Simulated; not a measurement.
# B2+ (doublet): correlated methods under varied settings at distance B1–B2 = 3.796 Å

Aim: run B2+ (doublet) at one geometry under a spread of methods and options, and see what each costs and gives.

Program: an electronic-structure code, Gaussian basis. Level of theory: the settings change from run to run. These are calculated values, not measurements.

16 further runs of the same task are left out: 13 that didn't finish, 3 set aside as unsound or not needed. Runs told in other sessions of the task aren't counted.

## (1) The system

The geometry derives from a PBE0/def2-TZVP stationary point (not a proven minimum). One bond is set to the value named and the two fragments are kept rigid.

2 atoms, charge 1, spin multiplicity 2.

Atoms are counted from 1 here; the program's logs count them from 0.

No contacts short enough for the rule that draws bonds.

## (2) CCSD on ROHF/cc-pVTZ

The input, in.yaml:

```yaml
crystal:
  periodic: [false, false, false]
  atoms:
    - {symbol: B, position_ang: [0.000000, 0.000000, 0.000000]}
    - {symbol: B, position_ang: [0.000000, 0.000000, 3.796000]}
basis:
  gaussian: {orbitals: cc-pVTZ}
total_charge: 1
magnetization: {spin_polarized: false, initial_magnetization: 1}
correlation: {method: ccsd, electrons: outside_noble_gas}
```

The run is started by

```console
$ dft run in.yaml --threads 1 --pin off --events-out ev --progress --plain --max-ram 2393MiB
```

Log:

```text
Functional definition: HF
  name "HF"
  cite "Fock, Z. Phys. 61, 126 (1930) doi:10.1007/BF01340294"
  parent pbe
  exchange = exact_x
  correlation = 0
350 factors; integrals over basis functions are off by at most 1.2e-3 eV
mean field evaluation 1: about -1327.4765 eV, gradient 1.9e0 eV
mean field evaluation 2: about -1327.4767 eV, gradient 1.9e0 eV
mean field evaluation 4: about -1327.5310 eV, gradient 2.1e-1 eV
mean field evaluation 8: about -1327.5315 eV, gradient 2.5e-6 eV
mean field evaluation 16: about -1326.8348 eV, gradient 1.2e-1 eV
mean field evaluation 32: about -1326.9787 eV, gradient 1.8e-1 eV
mean field evaluation 64: about -1327.5240 eV, gradient 2.1e-1 eV
mean field evaluation 96: about -1326.8349 eV, gradient 5.4e-2 eV
mean field evaluation 128: about -1326.8343 eV, gradient 4.2e-1 eV
mean field evaluation 160: about -1326.1587 eV, gradient 5.9e-3 eV
mean field evaluation 192: about -1326.5196 eV, gradient 3.3e-3 eV
mean field evaluation 224: about -1326.8338 eV, gradient 3.4e-1 eV
mean field -1327.53148767 eV, -48.7858823388 hartree, gradient 3.7e-6 eV, S^2 0.750000; 15 other end points of the search recorded, 0 dependent functions left out
mean field evaluation 256: about -1327.6800 eV, gradient 1.7e-1 eV
mean field evaluation 288: about -1326.8832 eV, gradient 4.5e-3 eV
mean field evaluation 320: about -1327.1862 eV, gradient 7.3e-1 eV
mean field evaluation 352: about -1327.6792 eV, gradient 2.0e-1 eV
determinant -1327.53148767 eV, -48.7858823388 hartree, with singles and doubles -1331.19208551 eV, -48.9204068280 hartree
determinant -1326.83492519 eV, -48.7602841398 hartree, with singles and doubles -1330.54143106 eV, -48.8964957182 hartree
determinant -1326.51962168 eV, -48.7486969495 hartree, with singles and doubles -1330.26363821 eV, -48.8862870191 hartree
determinant -1326.15869971 eV, -48.7354333118 hartree, with singles and doubles -1329.93538025 eV, -48.8742237616 hartree
2 core orbitals not correlated: weight in the atoms' cores, before any rotation towards them, 1.000 or more for the frozen orbitals, at most 0.000 for the correlated occupied ones
reference -1327.53148767 eV, -48.7858823388 hartree; 3, 2 occupied and 55, 56 virtual orbitals, 350 factors
second order -2.42517140 eV of doubles, -0.04668869 eV of singles
cycle   1  -2.73843220 eV  change   -7.7e-1 eV  update   9.4e-2
cycle   2  -3.11582351 eV  change   -3.8e-1 eV  update   5.5e-2
cycle   3  -3.63790568 eV  change   -5.2e-1 eV  update   3.4e-2
cycle   4  -3.64028371 eV  change   -2.4e-3 eV  update   6.2e-3
cycle   5  -3.66059806 eV  change   -2.0e-2 eV  update   1.8e-3
cycle   6  -3.64733788 eV  change    1.3e-2 eV  update   8.2e-4
cycle   7  -3.65144964 eV  change   -4.1e-3 eV  update   4.4e-4
cycle   8  -3.65301698 eV  change   -1.6e-3 eV  update   1.6e-4
cycle   9  -3.65175433 eV  change    1.3e-3 eV  update   8.7e-5
cycle  10  -3.65240944 eV  change   -6.6e-4 eV  update   5.2e-5
cycle  11  -3.65236024 eV  change    4.9e-5 eV  update   1.3e-5
cycle  12  -3.65237295 eV  change   -1.3e-5 eV  update   5.7e-6
cycle  13  -3.65237155 eV  change    1.4e-6 eV  update   2.7e-6
cycle  14  -3.65237189 eV  change   -3.5e-7 eV  update   1.3e-6
WARN: these amplitudes may be one of several solutions (largest doubles amplitude 0.07, level shift 5.47 eV)
Total energy: -1331.18385957 eV, -48.9201045303 hartree
```

Run time: 4 s. Hardware: 1 thread of Arm Neoverse V1, shared host.

From the report: correlation -3.6524 eV; T1 0.025; largest double amplitude 0.07. The report flags that the cluster equations may have other roots.

## (3) HF (ROHF)/6-31G

The input, in.yaml:

```yaml
crystal:
  periodic: [false, false, false]
  atoms:
    - {symbol: B, position_ang: [0.000000, 0.000000, 0.000000]}
    - {symbol: B, position_ang: [0.000000, 0.000000, 3.796000]}
basis:
  gaussian: {orbitals: 6-31G}
total_charge: 1
magnetization: {spin_polarized: false, initial_magnetization: 1}
hamiltonian: {xc: hf}
output: {forces: true, orbitals: {seedname: orbitals}}
```

Same command.

Log:

```text
Functional definition: HF
  name "HF"
  cite "Fock, Z. Phys. 61, 126 (1930) doi:10.1007/BF01340294"
  parent pbe
  exchange = exact_x
  correlation = 0
252 factors; integrals over basis functions are off by at most 2.9e-4 eV
mean field evaluation 1: about -1327.1896 eV, gradient 2.2e0 eV
mean field evaluation 2: about -1327.1898 eV, gradient 2.2e0 eV
mean field evaluation 4: about -1327.2292 eV, gradient 8.5e-2 eV
mean field evaluation 8: about -1327.2292 eV, gradient 1.8e-4 eV
mean field evaluation 16: about -1326.6870 eV, gradient 4.9e0 eV
mean field evaluation 32: about -1326.6871 eV, gradient 4.9e0 eV
mean field evaluation 64: about -1326.2813 eV, gradient 2.2e-1 eV
mean field -1327.22918045 eV, -48.7747727534 hartree, gradient 3.7e-6 eV, S^2 0.750000; 4 other end points of the search recorded, 0 dependent functions left out
the calculation of the forces begins
reference -1327.22918045 eV, -48.7747727534 hartree; 5, 4 occupied and 13, 14 virtual orbitals, 252 factors
Total energy: -1327.22918045 eV, -48.7747727534 hartree
Atom 0 at     0.000000     0.000000     0.000000 Å, force    -0.000000    -0.000000     0.665211 eV/Å
Atom 1 at     0.000000     0.000000     3.796000 Å, force    -0.000000    -0.000000    -0.665211 eV/Å
Dipole moment:    -0.000000     0.000000    -0.000000 e Å
```

It took 0.15 s on 1 thread of Arm Neoverse V1, shared host.

## (4) MP2 on ROHF/def2-SVP

The input, in.yaml:

```yaml
crystal:
  periodic: [false, false, false]
  atoms:
    - {symbol: B, position_ang: [0.000000, 0.000000, 0.000000]}
    - {symbol: B, position_ang: [0.000000, 0.000000, 3.796000]}
basis:
  gaussian: {orbitals: def2-SVP}
total_charge: 1
magnetization: {spin_polarized: false, initial_magnetization: 1}
correlation: {method: mp2, electrons: outside_noble_gas}
output: {forces: true}
```

The command is unchanged.

Log:

```text
Functional definition: HF
  name "HF"
  cite "Fock, Z. Phys. 61, 126 (1930) doi:10.1007/BF01340294"
  parent pbe
  exchange = exact_x
  correlation = 0
288 factors; integrals over basis functions are off by at most 5.6e-4 eV
mean field evaluation 1: about -1325.6741 eV, gradient 2.0e0 eV
mean field evaluation 2: about -1325.6743 eV, gradient 2.0e0 eV
mean field evaluation 4: about -1325.7203 eV, gradient 1.1e-1 eV
mean field evaluation 8: about -1325.7203 eV, gradient 2.9e-4 eV
mean field evaluation 16: about -1325.0397 eV, gradient 1.7e-6 eV
mean field evaluation 32: about -1325.2015 eV, gradient 3.6e-2 eV
mean field evaluation 64: about -1325.2397 eV, gradient 1.2e0 eV
mean field evaluation 96: about -1325.7185 eV, gradient 8.2e-2 eV
mean field evaluation 128: about -1325.0397 eV, gradient 2.6e-4 eV
mean field -1325.72031040 eV, -48.7193228018 hartree, gradient 5.6e-6 eV, S^2 0.750000; 17 other end points of the search recorded, 0 dependent functions left out
mean field evaluation 160: about -1325.6882 eV, gradient 1.2e0 eV
mean field evaluation 192: about -1324.7920 eV, gradient 6.1e-2 eV
mean field evaluation 224: about -1325.8515 eV, gradient 4.4e-1 eV
2 core orbitals not correlated: weight in the atoms' cores, before any rotation towards them, 1.000 or more for the frozen orbitals, at most 0.000 for the correlated occupied ones
reference -1325.72031040 eV, -48.7193228018 hartree; 3, 2 occupied and 23, 24 virtual orbitals, 288 factors
second order -2.07900610 eV of doubles, -0.04410550 eV of singles
the calculation of the forces begins
Total energy: -1327.84342201 eV, -48.7973457142 hartree
Atom 0 at     0.000000     0.000000     0.000000 Å, force    -0.000000    -0.000000     0.574804 eV/Å
Atom 1 at     0.000000     0.000000     3.796000 Å, force    -0.000000    -0.000000    -0.574804 eV/Å
Dipole moment:    -0.000000     0.000000    -0.000000 e Å
```

Run time: 0.54 s. Hardware: 1 thread of Arm Neoverse V1, shared host.

## (5) CCSD on UHF/cc-pVTZ

The input, in.yaml:

```yaml
crystal:
  periodic: [false, false, false]
  atoms:
    - {symbol: B, position_ang: [0.000000, 0.000000, 0.000000]}
    - {symbol: B, position_ang: [0.000000, 0.000000, 3.796000]}
basis:
  gaussian: {orbitals: cc-pVTZ, fitting: {mean_field: def2-universal-jkfit}}
total_charge: 1
magnetization: {spin_polarized: true, initial_magnetization: 1}
correlation: {method: ccsd, electrons: outside_noble_gas}
```

Same command.

Log:

```text
Functional definition: HF
  name "HF"
  cite "Fock, Z. Phys. 61, 126 (1930) doi:10.1007/BF01340294"
  parent pbe
  exchange = exact_x
  correlation = 0
150 factors; integrals over basis functions are off by at most 2.7e-1 eV
mean field evaluation 1: about -1327.4734 eV, gradient 3.0e0 eV
mean field evaluation 2: about -1327.5980 eV, gradient 1.4e0 eV
mean field evaluation 4: about -1327.6571 eV, gradient 5.1e-1 eV
mean field evaluation 8: about -1327.4734 eV, gradient 3.0e0 eV
mean field evaluation 16: about -1326.8831 eV, gradient 4.0e-3 eV
mean field evaluation 32: about -1327.6813 eV, gradient 9.9e-2 eV
mean field evaluation 64: about -1327.3177 eV, gradient 8.9e-1 eV
mean field evaluation 96: about -1326.5741 eV, gradient 5.1e-2 eV
mean field evaluation 128: about -1326.5749 eV, gradient 1.0e-3 eV
mean field evaluation 160: about -1326.5749 eV, gradient 1.8e-3 eV
mean field evaluation 192: about -1327.6776 eV, gradient 1.2e-1 eV
mean field evaluation 224: about -1327.6817 eV, gradient 2.4e-2 eV
mean field evaluation 256: about -1324.8250 eV, gradient 4.4e0 eV
mean field -1327.68183351 eV, -48.7914074465 hartree, gradient 1.6e-6 eV, S^2 0.820104; 15 other end points of the search recorded, 0 dependent functions left out
determinant -1327.68183351 eV, -48.7914074465 hartree, with singles and doubles -1331.21388486 eV, -48.9212079394 hartree
determinant -1327.10099808 eV, -48.7700621380 hartree, with singles and doubles -1330.51720347 eV, -48.8956053705 hartree
determinant -1326.88308609 eV, -48.7620540200 hartree, with singles and doubles -1330.55330664 eV, -48.8969321377 hartree
determinant -1326.57487884 eV, -48.7507276127 hartree, with singles and doubles -1330.27390880 eV, -48.8866644564 hartree
determinant -1326.21753879 eV, -48.7375956079 hartree, with singles and doubles -1329.94529909 eV, -48.8745882723 hartree
2 core orbitals not correlated: weight in the atoms' cores, before any rotation towards them, 1.000 or more for the frozen orbitals, at most 0.000 for the correlated occupied ones
reference -1327.68183351 eV, -48.7914074465 hartree; 3, 2 occupied and 55, 56 virtual orbitals, 150 factors
second order -2.27825332 eV of doubles, -0.00000000 eV of singles
cycle   1  -2.61023886 eV  change   -7.3e-1 eV  update   9.3e-2
cycle   2  -2.96591698 eV  change   -3.6e-1 eV  update   5.6e-2
cycle   3  -3.47263073 eV  change   -5.1e-1 eV  update   3.7e-2
cycle   4  -3.48610609 eV  change   -1.3e-2 eV  update   1.2e-2
cycle   5  -3.53205177 eV  change   -4.6e-2 eV  update   5.1e-3
cycle   6  -3.50101022 eV  change    3.1e-2 eV  update   1.9e-3
cycle   7  -3.51088372 eV  change   -9.9e-3 eV  update   9.1e-4
cycle   8  -3.51229382 eV  change   -1.4e-3 eV  update   2.1e-4
cycle   9  -3.51138502 eV  change    9.1e-4 eV  update   8.9e-5
cycle  10  -3.51181953 eV  change   -4.3e-4 eV  update   5.4e-5
cycle  11  -3.51189919 eV  change   -8.0e-5 eV  update   2.0e-5
cycle  12  -3.51191805 eV  change   -1.9e-5 eV  update   9.0e-6
cycle  13  -3.51191348 eV  change    4.6e-6 eV  update   3.8e-6
cycle  14  -3.51191411 eV  change   -6.3e-7 eV  update   1.7e-6
cycle  15  -3.51191490 eV  change   -7.9e-7 eV  update   8.4e-7
WARN: these amplitudes may be one of several solutions (largest doubles amplitude 0.07, level shift 4.51 eV)
Total energy: -1331.19374841 eV, -48.9204679386 hartree
```

Run time: 3.1 s. Hardware: 1 thread of Arm Neoverse V1, shared host.

From the report: ⟨S²⟩ of the determinant 0.820 (pure doublet: 0.75); correlation -3.5119 eV; T1 0.038; largest double amplitude 0.07. The report flags that the cluster equations may have other roots.

## (6) FCI/6-31G

The input, in.yaml:

```yaml
crystal:
  periodic: [false, false, false]
  atoms:
    - {symbol: B, position_ang: [0.000000, 0.000000, 0.000000]}
    - {symbol: B, position_ang: [0.000000, 0.000000, 3.796000]}
basis:
  gaussian: {orbitals: 6-31G}
total_charge: 1
magnetization: {spin_polarized: false, initial_magnetization: 1}
correlation: {method: fci, electrons: valence}
```

Same command.

Log:

```text
Functional definition: HF
  name "HF"
  cite "Fock, Z. Phys. 61, 126 (1930) doi:10.1007/BF01340294"
  parent pbe
  exchange = exact_x
  correlation = 0
390 factors; integrals over basis functions are off by at most 7.6e-8 eV
mean field evaluation 1: about -1327.1896 eV, gradient 2.2e0 eV
mean field evaluation 2: about -1327.1898 eV, gradient 2.2e0 eV
mean field evaluation 4: about -1327.2292 eV, gradient 8.5e-2 eV
mean field evaluation 8: about -1327.2292 eV, gradient 1.8e-4 eV
mean field evaluation 16: about -1326.5270 eV, gradient 8.1e-7 eV
mean field evaluation 32: about -1326.6772 eV, gradient 3.8e-2 eV
mean field evaluation 64: about -1327.2290 eV, gradient 2.1e-1 eV
mean field evaluation 96: about -1326.8719 eV, gradient 1.0e0 eV
mean field evaluation 128: about -1326.2816 eV, gradient 3.5e-2 eV
mean field -1327.22917628 eV, -48.7747726002 hartree, gradient 4.1e-6 eV, S^2 0.750000; 17 other end points of the search recorded, 0 dependent functions left out
mean field evaluation 160: about -1327.3343 eV, gradient 9.9e-2 eV
mean field evaluation 192: about -1326.5281 eV, gradient 2.4e-2 eV
determinant -1327.22917628 eV, -48.7747726002 hartree, with singles and doubles -1330.18711004 eV, -48.8834746609 hartree
determinant -1326.52699725 eV, -48.7489679965 hartree, with singles and doubles -1329.49636062 eV, -48.8580900877 hartree
determinant -1326.28159937 eV, -48.7399497909 hartree, with singles and doubles -1329.26462154 eV, -48.8495738338 hartree
2 core orbitals not correlated: weight in the atoms' cores, before any rotation towards them, 1.000 or more for the frozen orbitals, at most 0.000 for the correlated occupied ones
reference -1327.22917628 eV, -48.7747726002 hartree; 3, 2 occupied and 13, 14 virtual orbitals, 390 factors
state -1330.20965590 eV, -48.8843032059 hartree
Total energy: -1330.20965590 eV, -48.8843032059 hartree
```

It took 1.3 s on 1 thread of Arm Neoverse V1, shared host.

From the report: 8,544 determinants, symmetry Ag.

## (7) CCSD(T)/def2-SVP

The input, in.yaml:

```yaml
crystal:
  periodic: [false, false, false]
  atoms:
    - {symbol: B, position_ang: [0.000000, 0.000000, 0.000000]}
    - {symbol: B, position_ang: [0.000000, 0.000000, 3.796000]}
basis:
  gaussian: {orbitals: def2-SVP}
total_charge: 1
magnetization: {spin_polarized: false, initial_magnetization: 1}
hamiltonian: {xc: {name: B3LYP}}
correlation: {method: ccsd_t, electrons: outside_noble_gas}
output: {forces: true}
```

The command is unchanged.

Log:

```text
Functional definition: B3LYP
  name "B3LYP"
  cite "Stephens, Devlin, Chabalowski & Frisch, J. Phys. Chem. 98, 11623 (1994) doi:10.1021/j100096a001"
  cite "Becke, Phys. Rev. A 38, 3098 (1988) doi:10.1103/PhysRevA.38.3098"
  cite "Lee, Yang & Parr, Phys. Rev. B 37, 785 (1988) doi:10.1103/PhysRevB.37.785"
  cite "Vosko, Wilk & Nusair, Can. J. Phys. 58, 1200 (1980) doi:10.1139/p80-159"
  parameter a0 = 0.2
  parameter ax = 0.72
  parameter ac = 0.81
  exchange = (1 - a0 - ax)*slater_x + ax*b88_x + a0*exact_x
  correlation = (1 - ac)*vwn_rpa_c + ac*lyp_c
288 factors; integrals over basis functions are off by at most 5.6e-4 eV
mean field evaluation 1: about -1333.3778 eV, gradient 2.9e0 eV
mean field evaluation 2: about -1333.3756 eV, gradient 3.0e0 eV
mean field evaluation 4: about -1333.4349 eV, gradient 1.6e-1 eV
mean field evaluation 8: about -1333.4349 eV, gradient 2.6e-4 eV
mean field evaluation 16: about -1333.4012 eV, gradient 2.9e-1 eV
mean field -1333.43485938 eV, -49.0028272476 hartree, gradient 8.6e-6 eV, S^2 0.750000; 4 other end points of the search recorded, 0 dependent functions left out
mean field evaluation 32: about -1325.6702 eV, gradient 2.9e0 eV
mean field evaluation 64: about -1325.8377 eV, gradient 4.2e-1 eV
mean field evaluation 96: about -1325.1504 eV, gradient 5.1e-1 eV
2 core orbitals not correlated: weight in the atoms' cores, before any rotation towards them, 1.000 or more for the frozen orbitals, at most 0.000 for the correlated occupied ones
reference -1325.53840386 eV, -48.7126378596 hartree; 3, 2 occupied and 23, 24 virtual orbitals, 288 factors
second order -2.14150541 eV of doubles, -0.16435423 eV of singles
cycle   1  -2.46074495 eV  change   -8.0e-1 eV  update   9.6e-2
cycle   2  -2.88846541 eV  change   -4.3e-1 eV  update   5.9e-2
cycle   3  -3.54662363 eV  change   -6.6e-1 eV  update   3.9e-2
cycle   4  -3.55925438 eV  change   -1.3e-2 eV  update   7.6e-3
cycle   5  -3.59613106 eV  change   -3.7e-2 eV  update   2.5e-3
cycle   6  -3.56862443 eV  change    2.8e-2 eV  update   1.4e-3
cycle   7  -3.57818105 eV  change   -9.6e-3 eV  update   7.1e-4
cycle   8  -3.57885250 eV  change   -6.7e-4 eV  update   2.4e-4
cycle   9  -3.57858073 eV  change    2.7e-4 eV  update   9.9e-5
cycle  10  -3.57869031 eV  change   -1.1e-4 eV  update   4.0e-5
cycle  11  -3.57859344 eV  change    9.7e-5 eV  update   1.8e-5
cycle  12  -3.57856613 eV  change    2.7e-5 eV  update   8.6e-6
cycle  13  -3.57856686 eV  change   -7.3e-7 eV  update   4.0e-6
cycle  14  -3.57856564 eV  change    1.2e-6 eV  update   1.8e-6
cycle  15  -3.57856498 eV  change    6.6e-7 eV  update   8.1e-7
cycle  16  -3.57856482 eV  change    1.7e-7 eV  update   3.6e-7
cycle  17  -3.57856488 eV  change   -6.6e-8 eV  update   1.4e-7
cycle  18  -3.57856505 eV  change   -1.7e-7 eV  update   8.7e-8
cycle  19  -3.57856512 eV  change   -6.5e-8 eV  update   5.8e-8
cycle  20  -3.57856509 eV  change    2.9e-8 eV  update   7.8e-8
perturbative correction -0.06682708 eV, -0.0024558499 hartree
WARN: these amplitudes may be one of several solutions (largest doubles amplitude 0.08, level shift 7.81 eV)
the calculation of the forces begins
mean field evaluation 128: about -1333.4349 eV, gradient 8.6e-6 eV
Total energy: -1329.18379603 eV, -48.8466035508 hartree
Atom 0 at     0.000000     0.000000     0.000000 Å, force     0.000000     0.000000     0.579776 eV/Å
Atom 1 at     0.000000     0.000000     3.796000 Å, force    -0.000000    -0.000000    -0.579776 eV/Å
Dipole moment:    -0.000000    -0.000000     0.000000 e Å
```

It took 1.9 s on 1 thread of Arm Neoverse V1, shared host.

From the report: correlation -3.6454 eV; T1 0.036; largest double amplitude 0.08. The orbitals are Kohn-Sham ones, so correlation energy and T1 don't compare with those on Hartree-Fock orbitals. The report flags that the cluster equations may have other roots.

## (8) CISDT/STO-3G

The input, in.yaml:

```yaml
crystal:
  periodic: [false, false, false]
  atoms:
    - {symbol: B, position_ang: [0.000000, 0.000000, 0.000000]}
    - {symbol: B, position_ang: [0.000000, 0.000000, 3.796000]}
basis:
  gaussian: {orbitals: STO-3G}
total_charge: 1
magnetization: {spin_polarized: false, initial_magnetization: 1}
correlation: {active_space: {ras: {orbitals: [2, 1, 5], electrons: 5, max_holes: 3, max_particles: 3}, fixed_orbitals: true}}
accuracy: high
output: {forces: true}
```

Launched as before.

Log:

```text
Functional definition: HF
  name "HF"
  cite "Fock, Z. Phys. 61, 126 (1930) doi:10.1007/BF01340294"
  parent pbe
  exchange = exact_x
  correlation = 0
143 factors; integrals over basis functions are off by at most 5.7e-9 eV
mean field evaluation 1: about -1309.2579 eV, gradient 5.6e-1 eV
mean field evaluation 2: about -1309.2589 eV, gradient 5.6e-1 eV
mean field evaluation 4: about -1309.2622 eV, gradient 1.6e-4 eV
mean field evaluation 8: about -1308.8158 eV, gradient 8.6e-1 eV
mean field evaluation 16: about -1308.7251 eV, gradient 1.4e-3 eV
mean field evaluation 32: about -1308.7251 eV, gradient 1.0e-8 eV
mean field evaluation 64: about -1308.6017 eV, gradient 4.9e-1 eV
mean field evaluation 96: about -1309.2621 eV, gradient 7.0e-2 eV
mean field evaluation 128: about -1308.5322 eV, gradient 7.2e-4 eV
mean field -1309.26215973 eV, -48.1144969202 hartree, gradient 8.1e-9 eV, S^2 0.750000; 22 other end points of the search recorded, 0 dependent functions left out
reference -1309.26215973 eV, -48.1144969202 hartree; 5, 4 occupied and 5, 6 virtual orbitals, 143 factors
state -1311.86288436 eV, -48.2100717878 hartree
the calculation of the forces begins
Total energy: -1311.86288436 eV, -48.2100717878 hartree
Atom 0 at     0.000000     0.000000     0.000000 Å, force    -0.000000    -0.000000     0.747507 eV/Å
Atom 1 at     0.000000     0.000000     3.796000 Å, force     0.000000     0.000000    -0.747507 eV/Å
Dipole moment:     0.000000     0.000000    -0.000000 e Å
```

Run time: 0.18 s. Hardware: 1 thread of Arm Neoverse V1, shared host.

From the report: 116 determinants.

[end of part 1 of 2]
